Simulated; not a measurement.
**How well does each level of theory give the magnetic moment of rock-salt GdN?**

Reference value: 6.88 μB (measured, low temperature, per rare-earth ion, low temperature; as tabulated in Natali et al. (2013), arXiv:1208.2410).

Q: What do LDA, BLYP, PBE, PBEsol, RPBE, PBE-D3(BJ), PBE-D4, PBEsol-D3(BJ), r²SCAN, r²SCAN+rVV10, HSE06, Hartree–Fock give, and how far is each from the reference?

A: 
| level (code) | value (μB) | cell (Å³/atom) | difference (μB) |
|---|---|---|---|
| LDA | 6.83 | 14.54 | -0.05 |
| BLYP | 6.86 | 16.05 | -0.02 |
| PBE | 6.86 | 15.48 | -0.02 |
| PBEsol | 6.85 | 14.91 | -0.03 |
| RPBE | 6.87 | 15.85 | -0.01 |
| PBE-D3(BJ) | 6.86 | 15.05 | -0.02 |
| PBE-D4 | 6.86 | 15.07 | -0.02 |
| PBEsol-D3(BJ) | 6.84 | 14.50 | -0.04 |
| r²SCAN | 6.93 | 15.38 | +0.05 |
| r²SCAN+rVV10 | 6.92 | 15.23 | +0.04 |
| HSE06 | 6.94 | 15.41 | +0.06 |
| Hartree–Fock | 7.02 | 15.38 | +0.14 |

All levels give the moment of about 7 μB expected of a half-filled 4f shell. The computed values are moments within a sphere about Gd, which leave out the spin on nitrogen and between the atoms, while the measured one is the crystal's moment per Gd ion. Differences as small as these can come from that choice alone, so they don't rank the levels. Within 0.4 μB: LDA, BLYP, PBE, PBEsol, RPBE, PBE-D3(BJ), PBE-D4, PBEsol-D3(BJ), r²SCAN, r²SCAN+rVV10, HSE06, Hartree–Fock.

Computed moments are spin moments. Other magnetic orders were not compared. Spin-polarised runs: LDA (parallel moments), BLYP (parallel moments), PBE (parallel moments), PBEsol (parallel moments), RPBE (parallel moments), PBE-D3(BJ) (parallel moments), PBE-D4 (parallel moments), PBEsol-D3(BJ) (parallel moments), r²SCAN (parallel moments), r²SCAN+rVV10 (parallel moments), HSE06 (parallel moments), Hartree–Fock (parallel moments). LDA, BLYP, PBE, PBEsol, RPBE, PBE-D3(BJ), PBE-D4, PBEsol-D3(BJ), r²SCAN, r²SCAN+rVV10: the 4f shell is treated without U or exact exchange, so its levels can lie at wrong energies even where the moment is right. Values are at the level's own relaxed cell; Hartree–Fock at the measured cell. Cutoffs and k meshes differ between the levels. The program's density-functional and Hartree–Fock values are scalar-relativistic unless marked +SOC, with PAW data made under PBE.

Differences are worked out from the printed values.

The program is a first-principles code.
